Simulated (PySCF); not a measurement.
# SiCl2: electronic structure in real space, part 2 of 4

Aim: take SiCl2 and compute its lowest excited states, analyse its density (charges, bond critical points, surface potential), measure its response to a uniform field, localise its valence orbitals and pull one bond apart with RHF, UHF and CASSCF.

PySCF 2.14.0; Gaussian basis, gas phase. The steps go on from the part before.

## Step 4: Density, bond paths and surface potential (BLYP/6-31+g*)

input.py reads:

```python
import numpy as np
from pyscf import gto, scf, dft
from pyscf.scf import atom_ks, atom_hf
from scipy.linalg import block_diag

def solve(mol, dm0=None, hcore=None):
    mf = (dft.UKS if mol.spin else dft.RKS)(mol, xc='blyp')
    mf.grids.level = 3
    mf = mf.density_fit(auxbasis='def2-universal-jkfit')
    mf.conv_tol, mf.max_cycle = 1e-8, 80
    if hcore is not None:
        mf.get_hcore = lambda *args: hcore
    mf.kernel(dm0)
    if not mf.converged:
        mf = mf.newton().run(mf.mo_coeff, mf.mo_occ, max_cycle=30)
    assert mf.converged, 'SCF not converged'
    return mf

mol = gto.M(atom='''
Cl     1.58440    -0.38037     0.00000
Si     0.00005     0.92372     0.00000
Cl    -1.58445    -0.38034     0.00000
''', basis='6-31+g*', charge=0, spin=0, verbose=4)
mf = solve(mol)
mf.analyze()
# spherically averaged free atoms, for the promolecule
atm = atom_ks.get_atm_nrks(mol, xc='blyp')
pro = block_diag(*[(atm[a[0]][2] * atm[a[0]][3]) @ atm[a[0]][2].T for a in mol._atom])
np.savez('result.npz', e=mf.e_tot, c=mf.mo_coeff, occ=mf.mo_occ, eps=mf.mo_energy, pro=pro, dip=mf.dip_moment(verbose=0), s2=mf.spin_square()[0])
```

Launch:

```sh
> OMP_NUM_THREADS=1 python input.py
```

Standard output:

```text
[ENV] PYSCF_TMPDIR <dir>
[ENV] PYSCF_MAX_MEMORY 1650
[INPUT] verbose = 4
[INPUT] num. atoms = 3
[INPUT] num. electrons = 48
[INPUT] charge = 0
[INPUT] spin (= nelec alpha-beta = 2S) = 0
[INPUT] symmetry False subgroup None
[INPUT] Mole.unit = angstrom
[INPUT] Symbol           X                Y                Z      unit          X                Y                Z       unit  Magmom
[INPUT]  1 Cl     1.584400000000  -0.380370000000   0.000000000000 AA    2.994082071761  -0.718795126001   0.000000000000 Bohr   0.0
[INPUT]  2 Si     0.000050000000   0.923720000000   0.000000000000 AA    0.000094486306   1.745577815783   0.000000000000 Bohr   0.0
[INPUT]  3 Cl    -1.584450000000  -0.380340000000   0.000000000000 AA   -2.994176558067  -0.718738434217   0.000000000000 Bohr   0.0

nuclear repulsion = 171.009195881347
number of shells = 30
number of NR pGTOs = 165
number of NR cGTOs = 66
basis = 6-31+g*
ecp = {}

******** <class 'pyscf.df.df_jk.DFRKS'> ********
method = DFRKS
initial guess = minao
damping factor = 0
level_shift factor = 0
DIIS = <class 'pyscf.scf.diis.CDIIS'>
diis_start_cycle = 1
diis_space = 8
diis_damp = 0
SCF conv_tol = 1e-08
SCF conv_tol_grad = None
SCF max_cycles = 80
direct_scf = False
XC library pyscf.dft.libxc version 7.0.0
    S. Lehtola, C. Steigemann, M. J.T. Oliveira, and M. A.L. Marques.,  SoftwareX 7, 1–5 (2018)
XC functionals = blyp
    A. D. Becke.,  Phys. Rev. A 38, 3098 (1988)
    C. Lee, W. Yang, and R. G. Parr.,  Phys. Rev. B 37, 785 (1988)
    B. Miehlich, A. Savin, H. Stoll, and H. Preuss.,  Chem. Phys. Lett. 157, 200 (1989)
radial grids:
    Treutler-Ahlrichs [JCP 102, 346 (1995); DOI:10.1063/1.469408] (M4) radial grids

becke partition: Becke, JCP 88, 2547 (1988); DOI:10.1063/1.454033
pruning grids: <function nwchem_prune at 0xf4e4e0a34040>
grids dens level: 3
symmetrized grids: False
atomic radii adjust function: <function treutler_atomic_radii_adjust at 0xf4e4e0a34680>
small_rho_cutoff = 0
Set gradient conv threshold to 0.0001
Initial guess from minao.
tot grids = 56944
init E= -1210.09547483425
  HOMO = -0.240497820724461  LUMO = -0.110987141848042  gap/eV = 3.52417
cycle= 1 E= -1209.84631437771  delta_E= 0.249  |g|= 0.354  |ddm|= 2.06
  HOMO = -0.232784870763797  LUMO = -0.150158522375643  gap/eV = 2.24838
cycle= 2 E= -1209.68125723452  delta_E= 0.165  |g|= 0.785  |ddm|=  1.5
  HOMO = -0.23594941372776  LUMO = -0.127118579603369  gap/eV = 2.96144
cycle= 3 E= -1209.89068698452  delta_E= -0.209  |g|= 0.0343  |ddm|= 1.09
  HOMO = -0.244623170206362  LUMO = -0.133845203112025  gap/eV = 3.01442
cycle= 4 E= -1209.89106037612  delta_E= -0.000373  |g|= 0.0161  |ddm|= 0.134
  HOMO = -0.242554142653972  LUMO = -0.131852719864528  gap/eV = 3.01234
cycle= 5 E= -1209.89114420628  delta_E= -8.38e-05  |g|= 0.00315  |ddm|= 0.0281
  HOMO = -0.242415119247606  LUMO = -0.131844577183722  gap/eV = 3.00878
cycle= 6 E= -1209.89114845726  delta_E= -4.25e-06  |g|= 0.000517  |ddm|= 0.00858
  HOMO = -0.242397448243392  LUMO = -0.131812246503607  gap/eV = 3.00918
cycle= 7 E= -1209.89114854189  delta_E= -8.46e-08  |g|= 9.23e-05  |ddm|= 0.000771
  HOMO = -0.2424042216091  LUMO = -0.131812778348663  gap/eV = 3.00935
cycle= 8 E= -1209.89114854397  delta_E= -2.08e-09  |g|= 4.55e-05  |ddm|= 0.000266
  HOMO = -0.242403898886891  LUMO = -0.131812155779632  gap/eV = 3.00935
Extra cycle  E= -1209.89114854162  delta_E= 2.35e-09  |g|= 9.16e-05  |ddm|= 0.000219
converged SCF energy = -1209.89114854162
**** SCF Summaries ****
Total Energy =                       -1209.891148541615166
Nuclear Repulsion Energy =             171.009195881346699
One-electron Energy =                -2012.310956326471569
Two-electron Energy =                  631.410611903509789
Two-electron Coulomb Energy =          708.821936215260962
DFT Exchange-Correlation Energy =      -77.411324311751116
HOMO-LUMO gap [eV] =                     3.009354612316291
**** MO energy ****
MO #1   energy= -100.743846614615  occ= 2
MO #2   energy= -100.743803536395  occ= 2
MO #3   energy= -65.55816586283    occ= 2
MO #4   energy= -9.1899494909802   occ= 2
MO #5   energy= -9.18991488279477  occ= 2
MO #6   energy= -7.0189641296173   occ= 2
MO #7   energy= -7.01892832143814  occ= 2
MO #8   energy= -7.01536625010465  occ= 2
MO #9   energy= -7.01533275863787  occ= 2
MO #10  energy= -7.01294906211374  occ= 2
MO #11  energy= -7.01291039624859  occ= 2
MO #12  energy= -5.13100099433715  occ= 2
MO #13  energy= -3.5527825371528   occ= 2
MO #14  energy= -3.55040399995869  occ= 2
MO #15  energy= -3.54682462238845  occ= 2
MO #16  energy= -0.785087370494294 occ= 2
MO #17  energy= -0.756976383209657 occ= 2
MO #18  energy= -0.468467364997606 occ= 2
MO #19  energy= -0.374746811255442 occ= 2
MO #20  energy= -0.335040979010385 occ= 2
MO #21  energy= -0.334972613129902 occ= 2
MO #22  energy= -0.304426956224613 occ= 2
MO #23  energy= -0.285683239654267 occ= 2
MO #24  energy= -0.242403898886891 occ= 2
MO #25  energy= -0.131812155779632 occ= 0
MO #26  energy= -0.0323401204546216 occ= 0
MO #27  energy= -0.0258907048870973 occ= 0
MO #28  energy= -0.00288836728104669 occ= 0
MO #29  energy= 0.0327428635331104 occ= 0
MO #30  energy= 0.0436771136591823 occ= 0
MO #31  energy= 0.0465639689984616 occ= 0
MO #32  energy= 0.0627977768142333 occ= 0
MO #33  energy= 0.0630967964250737 occ= 0
MO #34  energy= 0.0817257396684481 occ= 0
MO #35  energy= 0.087117863378225  occ= 0
MO #36  energy= 0.0876839868383999 occ= 0
MO #37  energy= 0.119459815746673  occ= 0
MO #38  energy= 0.124217614001726  occ= 0
MO #39  energy= 0.138187156358507  occ= 0
MO #40  energy= 0.285682925459285  occ= 0
MO #41  energy= 0.290808309701112  occ= 0
MO #42  energy= 0.314078334846389  occ= 0
MO #43  energy= 0.324693748151259  occ= 0
MO #44  energy= 0.412196020970361  occ= 0
MO #45  energy= 0.434152464575562  occ= 0
MO #46  energy= 0.46058318063351   occ= 0
MO #47  energy= 0.489021564197003  occ= 0
MO #48  energy= 0.515706341820966  occ= 0
MO #49  energy= 0.588070839081834  occ= 0
MO #50  energy= 0.593846813300747  occ= 0
MO #51  energy= 0.596510118528774  occ= 0
MO #52  energy= 0.627516258927289  occ= 0
MO #53  energy= 0.63427950111647   occ= 0
MO #54  energy= 0.655084351132866  occ= 0
MO #55  energy= 0.704096395685683  occ= 0
MO #56  energy= 0.727635880487284  occ= 0
MO #57  energy= 0.787198882894237  occ= 0
MO #58  energy= 0.7882343623488    occ= 0
MO #59  energy= 0.795638379421609  occ= 0
MO #60  energy= 0.799742815513054  occ= 0
MO #61  energy= 0.825308486617738  occ= 0
MO #62  energy= 0.868940120058239  occ= 0
MO #63  energy= 0.879941593100902  occ= 0
MO #64  energy= 0.937634522278233  occ= 0
MO #65  energy= 1.14051486080239   occ= 0
MO #66  energy= 1.25307970322634   occ= 0
 ** Mulliken pop on meta-lowdin orthogonal AOs  **
 ** Mulliken pop  **
pop of  0 Cl 1s           2.00000
pop of  0 Cl 2s           1.99978
pop of  0 Cl 3s           1.86957
pop of  0 Cl 4s           0.00389
pop of  0 Cl 5s           0.00330
pop of  0 Cl 2px          1.99991
pop of  0 Cl 2py          1.99992
pop of  0 Cl 2pz          1.99992
pop of  0 Cl 3px          1.71473
pop of  0 Cl 3py          1.78805
pop of  0 Cl 3pz          1.81476
pop of  0 Cl 4px          0.00336
pop of  0 Cl 4py          0.00310
pop of  0 Cl 4pz          0.00050
pop of  0 Cl 5px          0.00082
pop of  0 Cl 5py          0.00052
pop of  0 Cl 5pz          0.00038
pop of  0 Cl 3dxy         0.00524
pop of  0 Cl 3dyz         0.00073
pop of  0 Cl 3dz^2        0.00166
pop of  0 Cl 3dxz         0.00117
pop of  0 Cl 3dx2-y2      0.00197
pop of  1 Si 1s           2.00000
pop of  1 Si 2s           1.99975
pop of  1 Si 3s           1.76543
pop of  1 Si 4s           0.01875
pop of  1 Si 5s           0.00057
pop of  1 Si 2px          1.99980
pop of  1 Si 2py          1.99983
pop of  1 Si 2pz          1.99981
pop of  1 Si 3px          0.51278
pop of  1 Si 3py          0.84719
pop of  1 Si 3pz          0.35066
pop of  1 Si 4px          0.01869
pop of  1 Si 4py          0.00817
pop of  1 Si 4pz          0.00299
pop of  1 Si 5px          0.00163
pop of  1 Si 5py          0.00068
pop of  1 Si 5pz          0.00008
pop of  1 Si 3dxy         0.01599
pop of  1 Si 3dyz         0.00482
pop of  1 Si 3dz^2        0.00823
pop of  1 Si 3dxz         0.00666
pop of  1 Si 3dx2-y2      0.01080
pop of  2 Cl 1s           2.00000
pop of  2 Cl 2s           1.99978
pop of  2 Cl 3s           1.86960
pop of  2 Cl 4s           0.00389
pop of  2 Cl 5s           0.00330
pop of  2 Cl 2px          1.99991
pop of  2 Cl 2py          1.99992
pop of  2 Cl 2pz          1.99992
pop of  2 Cl 3px          1.71475
pop of  2 Cl 3py          1.78810
pop of  2 Cl 3pz          1.81483
pop of  2 Cl 4px          0.00336
pop of  2 Cl 4py          0.00310
pop of  2 Cl 4pz          0.00050
pop of  2 Cl 5px          0.00082
pop of  2 Cl 5py          0.00052
pop of  2 Cl 5pz          0.00037
pop of  2 Cl 3dxy         0.00524
pop of  2 Cl 3dyz         0.00073
pop of  2 Cl 3dz^2        0.00166
pop of  2 Cl 3dxz         0.00117
pop of  2 Cl 3dx2-y2      0.00197
 ** Mulliken atomic charges  **
charge of    0Cl =     -0.21326
charge of    1Si =      0.42668
charge of    2Cl =     -0.21342
Dipole moment(X, Y, Z, Debye):  0.00147,  0.99350,  0.00000
Spherically averaged atomic KS for {'Cl', 'Si'}

******** <class 'pyscf.scf.atom_ks.AtomSphAverageRKS'> ********
method = AtomSphAverageRKS
initial guess = vsap
damping factor = 0
level_shift factor = 0
diis_start_cycle = 1
diis_space = 12
SCF conv_tol = 1e-09
SCF conv_tol_grad = None
SCF max_cycles = 50
direct_scf = True
direct_scf_tol = 1e-13
XC library pyscf.dft.libxc version 7.0.0
    S. Lehtola, C. Steigemann, M. J.T. Oliveira, and M. A.L. Marques.,  SoftwareX 7, 1–5 (2018)
XC functionals = blyp
    A. D. Becke.,  Phys. Rev. A 38, 3098 (1988)
    C. Lee, W. Yang, and R. G. Parr.,  Phys. Rev. B 37, 785 (1988)
    B. Miehlich, A. Savin, H. Stoll, and H. Preuss.,  Chem. Phys. Lett. 157, 200 (1989)
radial grids:
    Treutler-Ahlrichs [JCP 102, 346 (1995); DOI:10.1063/1.469408] (M4) radial grids

becke partition: Becke, JCP 88, 2547 (1988); DOI:10.1063/1.454033
pruning grids: <function nwchem_prune at 0xf4e4e0a34040>
grids dens level: 3
symmetrized grids: False
atomic radii adjust function: <function treutler_atomic_radii_adjust at 0xf4e4e0a34680>
User specified grid scheme (100, 434)
small_rho_cutoff = 0
Set gradient conv threshold to 3.16228e-05
tot grids = 23744
init E= -289.097082823412
cycle= 1 E= -289.097553681577  delta_E= -0.000471  |g|=    0  |ddm|= 0.163
cycle= 2 E= -289.097669387548  delta_E= -0.000116  |g|=    0  |ddm|= 0.141
cycle= 3 E= -289.098380060877  delta_E= -0.000711  |g|=    0  |ddm|= 0.0695
cycle= 4 E= -289.098380258701  delta_E= -1.98e-07  |g|=    0  |ddm|= 0.00539
cycle= 5 E= -289.098381327932  delta_E= -1.07e-06  |g|=    0  |ddm|= 0.00273
cycle= 6 E= -289.098381328269  delta_E= -3.36e-10  |g|=    0  |ddm|= 0.000226
Extra cycle  E= -289.098381328551  delta_E= -2.82e-10  |g|=    0  |ddm|= 0.000207
Atomic HF for atom  Cl  converged. SCF energy = -289.098381328551

******** <class 'pyscf.scf.atom_ks.AtomSphAverageRKS'> ********
method = AtomSphAverageRKS
initial guess = vsap
damping factor = 0
level_shift factor = 0
diis_start_cycle = 1
diis_space = 12
SCF conv_tol = 1e-09
SCF conv_tol_grad = None
SCF max_cycles = 50
direct_scf = True
direct_scf_tol = 1e-13
XC library pyscf.dft.libxc version 7.0.0
    S. Lehtola, C. Steigemann, M. J.T. Oliveira, and M. A.L. Marques.,  SoftwareX 7, 1–5 (2018)
XC functionals = blyp
    A. D. Becke.,  Phys. Rev. A 38, 3098 (1988)
    C. Lee, W. Yang, and R. G. Parr.,  Phys. Rev. B 37, 785 (1988)
    B. Miehlich, A. Savin, H. Stoll, and H. Preuss.,  Chem. Phys. Lett. 157, 200 (1989)
radial grids:
    Treutler-Ahlrichs [JCP 102, 346 (1995); DOI:10.1063/1.469408] (M4) radial grids

becke partition: Becke, JCP 88, 2547 (1988); DOI:10.1063/1.454033
pruning grids: <function nwchem_prune at 0xf4e4e0a34040>
grids dens level: 3
symmetrized grids: False
atomic radii adjust function: <function treutler_atomic_radii_adjust at 0xf4e4e0a34680>
User specified grid scheme (100, 434)
small_rho_cutoff = 0
Set gradient conv threshold to 3.16228e-05
tot grids = 24008
init E= -118.31061211216
cycle= 1 E= -118.317244082586  delta_E= -0.00663  |g|=    0  |ddm|= 0.355
cycle= 2 E= -118.318925420204  delta_E= -0.00168  |g|=    0  |ddm|= 0.278
cycle= 3 E= -118.320094913338  delta_E= -0.00117  |g|=    0  |ddm|= 0.136
cycle= 4 E= -118.320148782171  delta_E= -5.39e-05  |g|=    0  |ddm|= 0.0488
cycle= 5 E= -118.320184872615  delta_E= -3.61e-05  |g|=    0  |ddm|= 0.0244
cycle= 6 E= -118.320186562505  delta_E= -1.69e-06  |g|=    0  |ddm|= 0.00864
cycle= 7 E= -118.320187686562  delta_E= -1.12e-06  |g|=    0  |ddm|= 0.00432
cycle= 8 E= -118.32018773941  delta_E= -5.28e-08  |g|=    0  |ddm|= 0.00153
cycle= 9 E= -118.320187774518  delta_E= -3.51e-08  |g|=    0  |ddm|= 0.000763
cycle= 10 E= -118.32018777617  delta_E= -1.65e-09  |g|=    0  |ddm|= 0.00027
cycle= 11 E= -118.320187777327  delta_E= -1.16e-09  |g|=    0  |ddm|= 8.95e-05
cycle= 12 E= -118.320187777352  delta_E= -2.48e-11  |g|=    0  |ddm|= 1.06e-05
Extra cycle  E= -118.320187777354  delta_E= -2.05e-12  |g|=    0  |ddm|= 9.6e-06
Atomic HF for atom  Si  converged. SCF energy = -118.320187777354
```

Run time: 4 s. Hardware: 1 thread of Arm Neoverse V2, shared host; peak memory 0.26 GiB.

## Step 5: Post-processing

Deformation density: the molecule less spherical free atoms.

Cl1–Si2 and Si2–Cl3: +0.06 e/Å³ at the bond critical point (bond length 2.05 Å). In all, 0.7 electrons are displaced relative to the promolecule. A small or negative value marks a very polar bond or one between electron-rich atoms, whose free-atom densities already overlap strongly.

The highest Hirshfeld charge is on Si2 (+0.25 e), the lowest on Cl1 and Cl3 (−0.12 e).

Topology of the density (QTAIM).

3 nuclei, 2 bond, 0 ring and 0 cage critical points: 3 − 2 + 0 − 0 = 1, as the Poincaré–Hopf relation requires.

```tsv
bond	length (Å)	ρ (a.u.)	∇²ρ (a.u.)	ε	H (a.u.)
Cl1–Si2 (×2)	2.052	0.098	+0.20	0.00	−0.055
```

Polar or intermediate (positive Laplacian, negative energy density H): ρ = 0.098, ∇²ρ = +0.20, H = −0.055 a.u.

On the 0.001 a.u. surface of the density.

The lowest local ionisation energy is 7.2 eV, 2.4 Å from Si2. Further minima include 8.9 eV, 2.1 Å from Cl1; 9.0 eV, 2.1 Å from Cl1, and at symmetry-equivalent points. For comparison, the highest occupied orbital lies at −6.6 eV.

About 98 Å³; the dipole moment is 1.0 D.

[end of part 2 of 4]
